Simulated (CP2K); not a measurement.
**HCN (hydrogen cyanide): wB97X/cc-pVTZ**

What is the vertical ionisation energy of HCN (hydrogen cyanide) at wB97X/cc-pVTZ? 

The results are computed with CP2K 2026.2.

3 further runs of the same task are left out: 3 that didn't finish.

**What was measured.**

NIST CCCBDB quotes, for the gas: vertical ionisation energy 13.61 eV; dipole moment 2.98 D.

How close the calculation comes is told below.

## Step 1: Starting point

The species is HCN (3 atoms), meant as a singlet with charge 0. SMILES: `C#N`. Geometry: relaxed at PBE0-D4/def2-TZVP.

Bond lengths: C1–N2 1.146 Å, C1–H3 1.069 Å. Angles: N2–C1–H3 180.0°.

## Step 2: A single-point energy at wB97X/cc-pVTZ

File gas.inp:

```
&GLOBAL
   PROJECT gas
   RUN_TYPE ENERGY
   PRINT_LEVEL MEDIUM
&END
&FORCE_EVAL
   METHOD QUICKSTEP
   &DFT
      BASIS_SET_FILE_NAME ./cc_pvtz.basis
      POTENTIAL_FILE_NAME POTENTIAL
      &QS
         METHOD GAPW
         EPS_DEFAULT 1.0E-10
      &END
      &MGRID
         CUTOFF 280
         REL_CUTOFF 50
         NGRIDS 4
      &END
      ! no periodic images
      &POISSON
         PERIODIC NONE
         POISSON_SOLVER MULTIPOLE
      &END
      &SCF
         SCF_GUESS ATOMIC
         EPS_SCF 1.0E-07
         MAX_SCF 100
         ADDED_MOS 3
         &DIAGONALIZATION
            ALGORITHM STANDARD
         &END
         &MIXING
            METHOD DIRECT_P_MIXING
            ALPHA 0.4
         &END
      &END
      &XC
         &XC_FUNCTIONAL
            &HYB_GGA_XC_WB97X
            &END
         &END
         ! exact exchange
         &HF
            FRACTION 1.0
            &SCREENING
               EPS_SCHWARZ 1.0E-10
            &END
            &INTERACTION_POTENTIAL
               POTENTIAL_TYPE MIX_CL
               SCALE_COULOMB 0.157706
               SCALE_LONGRANGE 0.842294
               OMEGA 0.3
            &END
            &MEMORY
               MAX_MEMORY 1050
            &END
         &END
      &END
      &PRINT
         &MOMENTS
            PERIODIC F
            REFERENCE COM
            MAX_MOMENT 1
         &END
         &MO ON
            ENERGIES T
            OCCUPATION_NUMBERS T
            NDIGITS 6
            &EACH
               QS_SCF 0
            &END
            ADD_LAST NUMERIC
         &END
         &LOWDIN ON
         &END
         &HIRSHFELD OFF
         &END
      &END
   &END
   &SUBSYS
      &CELL
         ABC 7.5 9.1 7.5
         PERIODIC NONE
      &END
      &COORD
         C      3.741600     4.513400     3.741550
         N      3.999200     5.598800     4.002350
         H      3.500800     3.501200     3.497650
      &END
      &KIND C
         BASIS_SET cc-pVTZ
         POTENTIAL ALL
         LEBEDEV_GRID 194
         RADIAL_GRID 100
      &END
      &KIND N
         BASIS_SET cc-pVTZ
         POTENTIAL ALL
         LEBEDEV_GRID 194
         RADIAL_GRID 100
      &END
      &KIND H
         BASIS_SET cc-pVTZ
         POTENTIAL ALL
         LEBEDEV_GRID 194
         RADIAL_GRID 100
      &END
   &END
&END
```

Started as:

```console
$ OMP_NUM_THREADS=1 cp2k.psmp gas.inp > gas.out
```

The program printed:

```text
CP2K| version string:                                       CP2K version 2026.2
[...]
 GLOBAL| Method name                                                        CP2K
[...]
 GLOBAL| Run type                                                         ENERGY
[...]
 DFT| Spin restricted Kohn-Sham (RKS) calculation                            RKS
 DFT| Multiplicity                                                             1
[...]
 DFT| Charge                                                                   0
[...]
 FUNCTIONAL| HYB_GGA_XC_WB97X:
[...]
 QS| Method:                                                                GAPW
[...]
 QS| Density cutoff [a.u.]:                                                140.0
[...]
 QS| Relative density cutoff [a.u.]:                                        25.0
[...]
                             - Atoms:                                          3
[...]
                             - Spherical basis functions:                     74
[...]
 Number of electrons:                                                         14
[...]
     1 P_Mix/Diag. 0.40E+00    4.9     0.88227591       -93.5837145124 -9.36E+01
[...]
    15 DIIS/Diag.  0.36E-07    0.4     0.00000005       -93.4294343531 -1.42E-13
  *** SCF run converged in    15 steps ***
[...]
  Overlap energy of the core charge distribution:               0.00003587409607
  Self energy of the core charge distribution:                -78.32279732110520
  Core Hamiltonian energy:                                    -14.38395371587076
  Hartree energy:                                              28.74892896211937
  Exchange-correlation energy:                                 -2.69161873455055
  Hartree-Fock Exchange energy:                                -3.75009975683641
[...]
                     Mulliken Population Analysis
 #  Atom  Element  Kind  Atomic population                           Net charge
       1     C        1          6.110283                             -0.110283
       2     N        2          7.056058                             -0.056058
       3     H        3          0.833659                              0.166341
 # Total charge                             14.000000                  0.000000
[...]
  Dipole moment [Debye]
    X= -0.6921138E+00 Y= -0.2891869E+01 Z= -0.7009550E+00  Total=      3.0550393
 ENERGY| Total FORCE_EVAL ( QS ) energy [hartree]            -93.429434353133985
[...]
```

It took 12 s on 1 thread of Arm Neoverse V2, shared host; peak memory 0.39 GiB.

## Step 3: The doublet cation

File calc.inp:

```
&FORCE_EVAL
   METHOD QUICKSTEP
   &DFT
      BASIS_SET_FILE_NAME ./cc_pvtz.basis
      POTENTIAL_FILE_NAME POTENTIAL
      CHARGE 1
      MULTIPLICITY 2
      UNRESTRICTED_KOHN_SHAM T
      &QS
         METHOD GAPW
         EPS_DEFAULT 1.0E-10
      &END
      &MGRID
         CUTOFF 280
         REL_CUTOFF 50
         NGRIDS 4
      &END
      &POISSON
         PERIODIC NONE
         POISSON_SOLVER MULTIPOLE
      &END
      &SCF
         SCF_GUESS ATOMIC
         EPS_SCF 1.0E-06
         MAX_SCF 50
         &OT
            MINIMIZER DIIS
            PRECONDITIONER FULL_ALL
         &END
         &OUTER_SCF
            EPS_SCF 1.0E-06
            MAX_SCF 10
         &END
      &END
      &XC
         &XC_FUNCTIONAL
            &HYB_GGA_XC_WB97X
            &END
         &END
         &HF
            FRACTION 1.0
            &SCREENING
               EPS_SCHWARZ 1.0E-10
            &END
            &INTERACTION_POTENTIAL
               POTENTIAL_TYPE MIX_CL
               SCALE_COULOMB 0.157706
               SCALE_LONGRANGE 0.842294
               OMEGA 0.3
            &END
            &MEMORY
               MAX_MEMORY 1050
            &END
         &END
      &END
      &PRINT
         &MOMENTS
            PERIODIC F
            REFERENCE COM
            MAX_MOMENT 1
         &END
         &MO_CUBES
            NLUMO 1
            NHOMO -1
            WRITE_CUBE F
         &END
         &LOWDIN ON
         &END
         &HIRSHFELD OFF
         &END
      &END
   &END
   &SUBSYS
      &CELL
         ABC 7.5 9.1 7.5
         PERIODIC NONE
      &END
      &COORD
         C     -0.005600    -0.024400    -0.005600
         N      0.252000     1.061000     0.255200
         H     -0.246400    -1.036600    -0.249500
      &END
      &TOPOLOGY
         &CENTER_COORDINATES
         &END
      &END
      &KIND C
         BASIS_SET cc-pVTZ
         POTENTIAL ALL
         LEBEDEV_GRID 194
         RADIAL_GRID 100
      &END
      &KIND N
         BASIS_SET cc-pVTZ
         POTENTIAL ALL
         LEBEDEV_GRID 194
         RADIAL_GRID 100
      &END
      &KIND H
         BASIS_SET cc-pVTZ
         POTENTIAL ALL
         LEBEDEV_GRID 194
         RADIAL_GRID 100
      &END
   &END
&END

&GLOBAL
   PROJECT_NAME calc
   RUN_TYPE ENERGY
   PRINT_LEVEL MEDIUM
&END
```

Started as:

```console
$ OMP_NUM_THREADS=1 cp2k.psmp -i calc.inp -o calc.out
```

The program printed, shortened:

```text
CP2K| version string:                                       CP2K version 2026.2
[...]
 GLOBAL| Method name                                                        CP2K
[...]
 GLOBAL| Run type                                                         ENERGY
[...]
 DFT| Spin unrestricted (spin-polarized) Kohn-Sham calculation               UKS
 DFT| Multiplicity                                                             2
[...]
 DFT| Charge                                                                   1
[...]
 FUNCTIONAL| HYB_GGA_XC_WB97X:
[...]
 QS| Method:                                                                GAPW
[...]
 QS| Density cutoff [a.u.]:                                                140.0
[...]
 QS| Relative density cutoff [a.u.]:                                        25.0
[...]
                             - Atoms:                                          3
[...]
                             - Spherical basis functions:                     74
[...]
 Number of electrons:                                                          7
[...]
     1 OT DIIS     0.15E+00    5.4     0.34550575       -80.3550032337 -8.04E+01
[...]
    15 OT DIIS     0.15E+00    0.9     0.00000094       -92.9296342521 -1.18E-09
  *** SCF run converged in    15 steps ***
[...]
  Overlap energy of the core charge distribution:               0.00003587409607
  Self energy of the core charge distribution:                -78.32279732110520
  Core Hamiltonian energy:                                    -14.69541979608761
  Hartree energy:                                              29.34223257990559
  Exchange-correlation energy:                                 -2.54029786663524
  Hartree-Fock Exchange energy:                                -3.59585045921755
[...]
                     Mulliken Population Analysis
 #  Atom  Element  Kind  Atomic population (alpha,beta) Net charge  Spin moment
       1     C        1         2.996927     2.556534     0.446539     0.440392
       2     N        2         3.635070     3.061271     0.303659     0.573799
       3     H        3         0.368003     0.382195     0.249802    -0.014191
 # Total charge and spin        7.000000     6.000000     1.000000     1.000000
[...]
  Dipole moment [Debye]
    X= -0.8070596E+00 Y= -0.3316333E+01 Z= -0.7981670E+00  Total=      3.5052075
[...]
 HOMO - LUMO gap [eV] :    8.952283
 ENERGY| Total FORCE_EVAL ( QS ) energy [hartree]            -92.929634252124217
[...]
```

Wall time 68 s (1 thread of Arm Neoverse V2, shared host); peak memory 0.45 GiB.

## Step 4: Outcome

At wB97X/cc-pVTZ:

```
                                          quantity         value
                         singlet HCN: total energy  -93.42943 Eh
                        singlet HCN: dipole moment        3.06 D
                          singlet HCN: HOMO energy     -12.92 eV
                          singlet HCN: LUMO energy       2.85 eV
                        singlet HCN: HOMO–LUMO gap      15.77 eV
                      doublet cation: total energy  -92.92963 Eh
doublet cation: HOMO energy (highest over α and β)     -23.25 eV
 doublet cation: LUMO energy (lowest over α and β)     -14.29 eV
                              doublet cation: ⟨S²⟩         0.752
vertical ionisation energy (to the doublet cation)     13.600 eV
```

What this shows: The vertical ionisation energy comes to 13.60 eV (314 kcal/mol). −ε(HOMO) before ionisation, 12.92 eV, is 0.68 eV below this ionisation energy. The measured vertical value is 13.61 eV (NIST CCCBDB): this level is within 0.01 eV. At wB97X/cc-pVTZ: The measured dipole moment is 2.98 D (NIST CCCBDB); the computed value is 0.08 D (2.5 %) too high.
